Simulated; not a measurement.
# C₂H₃F₃O: up Jacob's ladder to CCSD(T)

How much do the methods differ for C₂H₃F₃O? The plan is to run it at one geometry with functionals of several rungs and with coupled cluster. The yardstick is the atomisation energy at the CCSD(T) limit.

The runs use an electronic-structure code, Gaussian basis; functionals in def2-TZVPP, the program's frozen cores in correlated methods.

Levels to be run: LDA (SPW92), PBE-D4, revPBE-D4, BLYP-D4, r2SCAN-D4, B97M-V, PBE0-D4, B3LYP-D4, r2SCANh-D4, r2SCAN0-D4, HSE06-D4, BHLYP-D4, CAM-B3LYP-D4, LC-ωPBE, ωB97X-V, ωB97M-V, B2PLYP, PBE-QIDH; CCSD(T)/def2-SVP; CCSD(T)/def2-TZVPP; MP2/def2-QZVPP; extrapolation to the limit; RPA on PBE.

## (1) Structure used throughout

The geometry comes from an earlier relaxation with PBE0-D4 in a triple-zeta def2 set; it is a stationary point, not always the lowest conformer.

SMILES `OCC(F)(F)F`, 9 atoms, charge 0, spin multiplicity 1.

Atoms are counted from 1 here; the program's logs count them from 0.

Bond lengths: O1–C2 1.394 Å, O1–H7 0.962 Å, C2–C3 1.515 Å, C2–H8 1.091 Å, C2–H9 1.097 Å, C3–F4 1.332 Å, C3–F5 1.345 Å, C3–F6 1.338 Å. Angles: C2–O1–H7 108.8°, O1–C2–C3 112.2°, O1–C2–H8 107.8°, O1–C2–H9 113.2°, C3–C2–H8 107.8°, C3–C2–H9 107.1°, H8–C2–H9 108.5°, C2–C3–F4 112.6°, C2–C3–F5 110.7°, C2–C3–F6 110.5°, F4–C3–F5 107.3°, F4–C3–F6 107.9°, F5–C3–F6 107.6°.

## (2) LDA

This LDA is Slater exchange with PW92 correlation.

Contents of in.yaml:

```yaml
crystal:
  periodic: [false, false, false]
  atoms:
    - {symbol: O, position_ang: [0.267255, -1.505986, -0.521930]}
    - {symbol: C, position_ang: [0.133572, -0.525941, 0.461052]}
    - {symbol: C, position_ang: [-0.345809, 0.793862, -0.107351]}
    - {symbol: F, position_ang: [-1.549425, 0.702624, -0.670528]}
    - {symbol: F, position_ang: [0.503048, 1.241077, -1.049589]}
    - {symbol: F, position_ang: [-0.409727, 1.722414, 0.853453]}
    - {symbol: H, position_ang: [0.947456, -1.231219, -1.143696]}
    - {symbol: H, position_ang: [-0.613281, -0.871763, 1.177073]}
    - {symbol: H, position_ang: [1.066901, -0.325078, 1.001515]}
basis:
  gaussian: {orbitals: def2-TZVPP}
hamiltonian: {xc: lda}
output: {orbitals: {seedname: orbitals}}
```

The run is started by

```
> dft run in.yaml --threads 2 --pin off --events-out ev --progress --plain --max-ram 22528MiB --backend cpu
```

After this run come: PBE-D4 (GGA); revPBE-D4 (GGA); BLYP-D4 (GGA); r2SCAN-D4 (meta-GGA); B97M-V (meta-GGA); B3LYP-D4 (hybrid); r2SCANh-D4 (hybrid); r2SCAN0-D4 (hybrid); HSE06-D4 (hybrid); BHLYP-D4 (hybrid); CAM-B3LYP-D4 (range-separated); LC-ωPBE (range-separated); ωB97X-V (range-separated); ωB97M-V (range-separated); B2PLYP (double hybrid); PBE-QIDH (double hybrid); CCSD(T) in def2-SVP; CCSD(T) in def2-TZVPP; MP2 in def2-QZVPP; RPA on PBE orbitals.

**Question.** What will the summary of the whole plan be? Wanted: atomisation energy, CCSD(T)/CBS; farthest beyond LDA; mean size of error, GGA; mean size of error, meta-GGA; mean size of error, hybrid; mean size of error, range-separated; mean size of error, double hybrid; gap, smallest and largest; T1 diagnostic.

**Answer**, as computed:

```
                               quantity                                                            value
        atomisation energy, CCSD(T)/CBS                                                   855.2 kcal/mol
functionals within 4.3 kcal/mol (0.5 %)  revPBE-D4, BLYP-D4, B97M-V, PBE0-D4, HSE06-D4, ωB97X-V, ωB97M-V
                    farthest beyond LDA                                        BHLYP-D4 (-48.1 kcal/mol)
                mean size of error, GGA                                                    11.8 kcal/mol
           mean size of error, meta-GGA                                                     3.3 kcal/mol
             mean size of error, hybrid                                                    14.6 kcal/mol
    mean size of error, range-separated                                                     4.0 kcal/mol
      mean size of error, double hybrid                                                     9.0 kcal/mol
              gap, smallest and largest                            6.90 eV (BLYP-D4), 14.74 eV (LC-ωPBE)
                          T1 diagnostic                                                           0.0113
triples share of the correlation energy                                                            3.2 %
```

The LDA atomisation energy is off by 172.8 kcal/mol (20 %): it overbinds. PBE-D4 is off by +33.4 kcal/mol. Double hybrids carry the basis error of their MP2 part in triple zeta, and no dispersion term here, so their miss is partly the set-up's. The rungs meta-GGA, range-separated miss on average by less than the doubt on the reference (4.3 kcal/mol), so they tie. The reference freezes the cores and leaves out relativity and excitations past (T), so misses under about 4.3 kcal/mol can't be ranked. Hartree-Fock recovers 69 % of the binding; the rest is correlation. CCSD(T) in def2-SVP is off by -43.2 kcal/mol, which most functionals beat. The gap grows from 6.9 to 14.7 eV across the functionals, mostly with the share of exact exchange. Against the measured enthalpy of formation, CCSD(T)/CBS is off by -0.2 kcal/mol and PBE-D4 by -33.6 kcal/mol. Left out at every level are anharmonicity, which would lower the calculated values a little, and the spin-orbit lowering of the O, C, F atoms, which would raise them a little; core-valence correlation, missing in the reference, would lower it.

**Sources of the measured values.**

From CRC Handbook of Chemistry and Physics, for the gas of C2H3F3O at 298.15 K: enthalpy of formation -888.4 kJ/mol.
